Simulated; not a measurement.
# C₅H₈: one molecule under many settings, part 2 of 2

Gaussian basis; the settings change from run to run. The steps go on from the part before.

## 9. HF/def2-TZVP

This run has coordinates scaled by 1.05, relativity set to none, high accuracy.

Contents of in.yaml:

```yaml
crystal:
  periodic: [false, false, false]
  atoms:
    - {symbol: C, position_ang: [-0.835513, 0.736490, -0.679906]}
    - {symbol: C, position_ang: [-0.958967, -0.839540, -0.279863]}
    - {symbol: C, position_ang: [0.198474, -0.638089, 0.804361]}
    - {symbol: C, position_ang: [1.490796, -0.089275, 0.108352]}
    - {symbol: C, position_ang: [0.319455, 0.906354, 0.412334]}
    - {symbol: H, position_ang: [-0.538609, 0.980268, -1.762131]}
    - {symbol: H, position_ang: [-1.787873, 1.317482, -0.422365]}
    - {symbol: H, position_ang: [-1.975864, -1.082451, 0.186807]}
    - {symbol: H, position_ang: [-0.741337, -1.607816, -1.105200]}
    - {symbol: H, position_ang: [0.235217, -1.117938, 1.834272]}
    - {symbol: H, position_ang: [2.403154, 0.010021, 0.781100]}
    - {symbol: H, position_ang: [1.726814, -0.381446, -0.969858]}
    - {symbol: H, position_ang: [0.464254, 1.805950, 1.092101]}
basis:
  gaussian: {orbitals: def2-TZVP}
hamiltonian: {xc: {name: HF}, pseudopotentials: {relativity: none}}
accuracy: high
output: {forces: true}
```

Run with:

```bash
dft run in.yaml --threads 4 --pin off --events-out ev --progress --plain --max-ram 10444MiB
```

The program printed, cut to the lines that bear on the results:

```text
Functional definition: HF
  name "HF"
  cite "Fock, Z. Phys. 61, 126 (1930) doi:10.1007/BF01340294"
  parent pbe
[...]
3844 factors; integrals over basis functions are off by at most 3.7e-9 eV
[...]
mean field -5277.83687316 eV, -193.9569276424 hartree, gradient 2.1e-8 eV, S^2 0.000000; 0 other end points of the search recorded, 0 dependent functions left out
[...]
reference -5277.83687316 eV, -193.9569276424 hartree; 19, 19 occupied and 184, 184 virtual orbitals, 3844 factors
Total energy: -5277.83687316 eV, -193.9569276424 hartree
Atom 0 at    -0.835513     0.736490    -0.679906 Å, force     0.168887    -0.146380     0.320189 eV/Å
Atom 1 at    -0.958967    -0.839540    -0.279863 Å, force     0.200265     0.254201     0.218510 eV/Å
Atom 2 at     0.198474    -0.638089     0.804361 Å, force     0.365363     1.397520    -0.692345 eV/Å
Atom 3 at     1.490796    -0.089275     0.108352 Å, force    -1.044945     0.176023     0.370997 eV/Å
Atom 4 at     0.319455     0.906354     0.412334 Å, force     0.130946    -1.595062     0.067261 eV/Å
Atom 5 at    -0.538609     0.980268    -1.762131 Å, force    -0.481005    -0.467005     1.878037 eV/Å
Atom 6 at    -1.787873     1.317482    -0.422365 Å, force     1.663153    -1.007492    -0.401131 eV/Å
Atom 7 at    -1.975864    -1.082451     0.186807 Å, force     1.776623     0.441077    -0.768821 eV/Å
Atom 8 at    -0.741337    -1.607816    -1.105200 Å, force    -0.337391     1.366390     1.412667 eV/Å
Atom 9 at     0.235217    -1.117938     1.834272 Å, force    -0.077791     0.865884    -1.891990 eV/Å
Atom 10 at     2.403154     0.010021     0.781100 Å, force    -1.659410    -0.169862    -1.181295 eV/Å
Atom 11 at     1.726814    -0.381446    -0.969858 Å, force    -0.430806     0.522233     1.924469 eV/Å
Atom 12 at     0.464254     1.805950     1.092101 Å, force    -0.273890    -1.637529    -1.256549 eV/Å
Dipole moment:    -0.024858     0.012095     0.039979 e Å
```

Wall time 12 s (4 threads of Arm Neoverse V1, shared host); peak memory 1.2 GiB.

Largest force 2.082 eV/Å, dipole 0.23 D.

## 10. MP2/ANO-RCC-VTZP

Contents of in.yaml:

```yaml
crystal:
  periodic: [false, false, false]
  atoms:
    - {symbol: C, position_ang: [-0.795727, 0.701419, -0.647529]}
    - {symbol: C, position_ang: [-0.913301, -0.799562, -0.266536]}
    - {symbol: C, position_ang: [0.189023, -0.607704, 0.766058]}
    - {symbol: C, position_ang: [1.419806, -0.085024, 0.103192]}
    - {symbol: C, position_ang: [0.304243, 0.863194, 0.392699]}
    - {symbol: H, position_ang: [-0.512961, 0.933588, -1.678220]}
    - {symbol: H, position_ang: [-1.702736, 1.254745, -0.402253]}
    - {symbol: H, position_ang: [-1.881776, -1.030905, 0.177911]}
    - {symbol: H, position_ang: [-0.706035, -1.531254, -1.052572]}
    - {symbol: H, position_ang: [0.224016, -1.064703, 1.746925]}
    - {symbol: H, position_ang: [2.288718, 0.009544, 0.743905]}
    - {symbol: H, position_ang: [1.644585, -0.363282, -0.923674]}
    - {symbol: H, position_ang: [0.442147, 1.719952, 1.040096]}
basis:
  gaussian: {orbitals: ANO-RCC-VTZP}
hamiltonian: {xc: {name: HF}}
correlation: {method: mp2}
```

Launched as before.

The program printed:

```text
Functional definition: HF
  name "HF"
  cite "Fock, Z. Phys. 61, 126 (1930) doi:10.1007/BF01340294"
  parent pbe
  exchange = exact_x
  correlation = 0
1473 factors; integrals over basis functions are off by at most 1.4e-3 eV
mean field evaluation 1: about -5276.9833 eV, gradient 3.8e1 eV
mean field evaluation 2: about -5277.1186 eV, gradient 3.8e1 eV
mean field evaluation 4: about -5280.9982 eV, gradient 4.7e0 eV
mean field evaluation 8: about -5281.0635 eV, gradient 2.1e-1 eV
mean field -5281.06360465 eV, -194.0755078373 hartree, gradient 2.6e-6 eV, S^2 0.000000; 0 other end points of the search recorded, 0 dependent functions left out
5 core orbitals not correlated: weight in the atoms' cores, before any rotation towards them, 1.000 or more for the frozen orbitals, at most 0.000 for the correlated occupied ones
reference -5281.06360465 eV, -194.0755078373 hartree; 14, 14 occupied and 243, 243 virtual orbitals, 1473 factors
second order -23.07655622 eV of doubles, -0.00000000 eV of singles
Total energy: -5304.14016086 eV, -194.9235556364 hartree
Relativity: scalar
```

Run time: 8.5 s. Hardware: 4 threads of Arm Neoverse V1, shared host; peak memory 0.8 GiB.

## 11. The runs in one table

```csv
level,charge,multiplicity,geometry,functions,energy (eV),time
revPBE/aug-cc-pVDZ,0,1,scaled,187,-5310.647,4.3 s
rPW86-PBE/aug-pcseg-2,0,1,relaxed,414,-5328.524,23 s
CAM-B3LYP/def2-TZVPP,0,1,relaxed,267,-5312.603,5.5 s
PBE0/cc-pVTZ,0,1,"relaxed, point charge",262,-5309.536,4.5 s
B3LYP/6-31++G**,0,3,relaxed,143,-5309.863,55 s
LC-wPBE/cc-pVTZ,-1,2,relaxed,262,-5309.142,23 s
RPBE/def2-SVPD,1,2,shaken,164,-5282.484,3.5 s
HF/def2-TZVP,0,1,scaled,203,-5277.837,12 s
MP2/ANO-RCC-VTZP,0,1,relaxed,262,-5304.140,8.5 s
```

## 12. Summary of results

What follows sums up all 2 parts.

```
                                         quantity                  value
                                             runs                      9
                                         quickest  RPBE/def2-SVPD, 3.5 s
                                          slowest  B3LYP/6-31++G**, 55 s
spread of total energies, same state and geometry                24.4 eV
```

B3LYP/6-31++G** took 16 times as long as RPBE/def2-SVPD. The jobs differ in tasks and options as well as level. Total energies at one charge and spin differ by 24 eV between levels, so only differences within one level mean anything. At the PBE0-D4/def2-TZVP geometry and in the same state, runs without warnings or point charges leave forces up to 0.21 eV/Å (CAM-B3LYP/def2-TZVPP), against 2.8 eV/Å where the atoms were moved.
